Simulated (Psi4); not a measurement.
# CAM-B3LYP/aug-cc-pVTZ run of H2O (water)

What is the vertical electron affinity of H2O (water) at CAM-B3LYP/aug-cc-pVTZ? The job is set up through a Python script.

Program for the calculation: Psi4 1.11.

1 further run of the same task is left out (it didn't finish).

**The experiment to reproduce.**

NIST CCCBDB quotes, for the gas: dipole moment 1.85 D.

How close the calculation comes is told below.

**1. The molecule**

H2O: 3 atoms, total charge 0, spin state singlet. As SMILES, `O`. Geometry: relaxed at PBE0-D4/def2-TZVP.

Bond lengths: O1–H2 0.960 Å, O1–H3 0.960 Å. Angles: H2–O1–H3 105.1°.

**2. Energy and gradient at CAM-B3LYP/aug-cc-pVTZ**

The input, h2o.xyz:

```xyz
3
H2O
O     -0.302700     0.200200    -0.140600
H      0.466500     0.548400     0.315300
H     -0.163800    -0.748600    -0.174700
```

The input, job.py:

```python
import psi4

psi4.set_memory(1600000000)
psi4.set_num_threads(1)
psi4.set_output_file('run.log', False)

with open('h2o.xyz') as f:
    atoms = ''.join(f.readlines()[2:])
mol = psi4.geometry('0 1\n' + atoms + 'symmetry c1')

options = {'basis': 'aug-cc-pVTZ', 'puream': True, 'e_convergence': 1e-09, 'd_convergence': 1e-08, 'scf_type': 'pk', 'dft_radial_points': 99, 'dft_spherical_points': 590}
psi4.set_options(options)

e, wfn = psi4.gradient("CAM-B3LYP", molecule=mol, return_wfn=True)
psi4.oeprop(wfn, "LOWDIN_CHARGES", "MAYER_INDICES", "DIPOLE", title="CAM-B3LYP")
print('gradient / Eh bohr^-1')
print(e.np.round(6))
print(f'energy = {wfn.energy():.10f} Eh')
```

On the command line:

```console
$ python job.py
```

run.log:

```text
[...]
  Running in c1 symmetry.
[...]
  Nuclear repulsion =    9.171300754468179
[...]
  Multiplicity = 1
[...]
  Nalpha       = 5
  Nbeta        = 5
[...]
    Number of basis functions: 92
[...]
   @RKS iter   1:   -76.27853539440935   -2.83545e-01   7.43401e-03 ADIIS/DIIS
[...]
   @RKS iter   9:   -76.43806162849388   -5.30065e-12   1.75805e-09 DIIS
[...]
    Orbital Energies [Eh]
    ---------------------
    Doubly Occupied:
       1A    -19.211123     2A     -1.100312     3A     -0.609203
       4A     -0.467013     5A     -0.392937
[...]
  @RKS Final Energy:   -76.43806162849388
   => Energetics <=
    Nuclear Repulsion Energy =              9.1713007544681791
    One-Electron Energy =                -122.9962645461006190
    Two-Electron Energy =                  44.1991788979994169
    DFT Exchange-Correlation Energy =      -6.8122767348608546
    Empirical Dispersion Energy =           0.0000000000000000
    VV10 Nonlocal Energy =                  0.0000000000000000
    Total Energy =                        -76.4380616284938839
[...]
  -Total Gradient:
     Atom            X                  Y                   Z
    ------   -----------------  -----------------  -----------------
       1       -0.000045132965    -0.000012536465    -0.000000000000
       2       -0.000572528981    -0.001003642780     0.000000000000
       3        0.000617236912     0.001016435208     0.000000000000
[...]
 Multipole Moments:
 ------------------------------------------------------------------------------------
     Multipole            Electronic (a.u.)      Nuclear  (a.u.)        Total (a.u.)
 ------------------------------------------------------------------------------------
 L = 1.  Multiply by 2.5417464519 to convert [e a0] to [Debye]
 Dipole X            :         -0.1969816            0.8318109            0.6348293
 Dipole Y            :          0.1189712           -0.5024246           -0.3834534
 Dipole Z            :          0.0000000            0.0000000            0.0000000
 Magnitude           :                                                    0.7416500
[...]
```

Standard output:

```text
gradient / Eh bohr^-1
[[-4.500e-05 -1.300e-05 -0.000e+00]
 [-5.730e-04 -1.004e-03  0.000e+00]
 [ 6.170e-04  1.016e-03  0.000e+00]]
energy = -76.4380616285 Eh
```

Run time: 11 s. Hardware: 1 thread of Intel Xeon 6975P-C (Granite Rapids), shared host; peak memory 0.89 GiB.

**3. The doublet anion: the energy at UCAM-B3LYP/aug-cc-pVTZ**

The input, job.py:

```python
import psi4

psi4.set_memory('1600 MB')
psi4.set_num_threads(1)
psi4.core.set_output_file('output.dat', False)

geom = psi4.geometry("""
-1 2
O
H 1 0.959561
H 1 0.959519 2 105.05009
units angstrom
symmetry c1
no_reorient
no_com
""")

psi4.set_options({
    'basis': 'aug-cc-pVTZ',
    'reference': 'uks',
    'puream': True,
    'e_convergence': 1e-09,
    'd_convergence': 1e-08,
    'scf_type': 'pk',
    'dft_radial_points': 99,
    'dft_spherical_points': 590,
    'maxiter': 100,
})

e_tot, wfn = psi4.energy("CAM-B3LYP", molecule=geom, return_wfn=True)
print('E =', round(e_tot, 9))
```

On the command line:

```console
$ python job.py
```

output.dat:

```text
[...]
  Running in c1 symmetry.
[...]
  Nuclear repulsion =    9.171301060888933
[...]
  Multiplicity = 2
[...]
  Nalpha       = 6
  Nbeta        = 5
[...]
    Number of basis functions: 92
[...]
   @UKS iter   1:   -76.16063481295538   -1.65644e-01   8.53289e-03 ADIIS/DIIS
[...]
   @UKS iter  11:   -76.41886926838804   -2.02363e-11   3.18756e-09 DIIS
[...]
   @S^2 Observed:                7.500626602E-01
[...]
    Orbital Energies [Eh]
    ---------------------
    Alpha Occupied:
       1A    -19.034029     2A     -0.923896     3A     -0.432271
       4A     -0.294376     5A     -0.218354     6A      0.039330
    Alpha Virtual:
       7A      0.125877     8A      0.218975     9A      0.248986
      10A      0.258805    11A      0.270679    12A      0.320637
      13A      0.344671    14A      0.366367    15A      0.400311
      16A      0.403975    17A      0.469321    18A      0.510716
      19A      0.535350    20A      0.665719    21A      0.728945
      22A      0.776388    23A      0.795107    24A      0.799540
      25A      0.898141    26A      0.920304    27A      0.933463
[...]
  @UKS Final Energy:   -76.41886926838804
   => Energetics <=
    Nuclear Repulsion Energy =              9.1713010608889327
    One-Electron Energy =                -124.7345672158185863
    Two-Electron Energy =                  45.9968063604160733
    DFT Exchange-Correlation Energy =      -6.8524094738744541
    Empirical Dispersion Energy =           0.0000000000000000
    VV10 Nonlocal Energy =                  0.0000000000000000
    Total Energy =                        -76.4188692683880362
[...]
 Multipole Moments:
 ------------------------------------------------------------------------------------
     Multipole            Electronic (a.u.)      Nuclear  (a.u.)        Total (a.u.)
 ------------------------------------------------------------------------------------
 L = 1.  Multiply by 2.5417464519 to convert [e a0] to [Debye]
 Dipole X            :          1.3738431           -0.7711998            0.6026433
 Dipole Y            :          1.0534697           -0.5912620            0.4622078
 Dipole Z            :         -0.0000000            0.0000000           -0.0000000
 Magnitude           :                                                    0.7594833
[...]
```

Standard output:

```text
E = -76.418869268
```

Run time: 11 s. Hardware: 1 thread of Intel Xeon 6975P-C (Granite Rapids), shared host; peak memory 0.89 GiB.

**4. Summary of results**

At CAM-B3LYP/aug-cc-pVTZ:

| quantity | value |
| --- | --- |
| singlet H2O: total energy | -76.43806 Eh |
| singlet H2O: dipole moment | 1.89 D |
| singlet H2O: HOMO energy | -10.69 eV |
| singlet H2O: LUMO energy | 0.03 eV |
| singlet H2O: HOMO–LUMO gap | 10.72 eV |
| singlet H2O: largest force on an atom | 0.061 eV/Å |
| doublet anion: total energy | -76.41887 Eh |
| doublet anion: HOMO energy (highest over α and β) | 1.07 eV |
| doublet anion: LUMO energy (lowest over α and β) | 3.25 eV |
| doublet anion: ⟨S²⟩ | 0.750 |
| vertical electron affinity (to the doublet anion) | -0.522 eV |

The anion lies 0.52 eV (12.0 kcal/mol) above the neutral: the electron isn't bound at this level, and such a value depends on the basis. At CAM-B3LYP/aug-cc-pVTZ: Experiment gives 1.85 D for the dipole moment (NIST CCCBDB), so the computed value is 0.04 D (1.9 %) too high. The HOMO (doublet anion) lies at positive energy, 1.07 eV; only total energies tell whether the electron is bound.
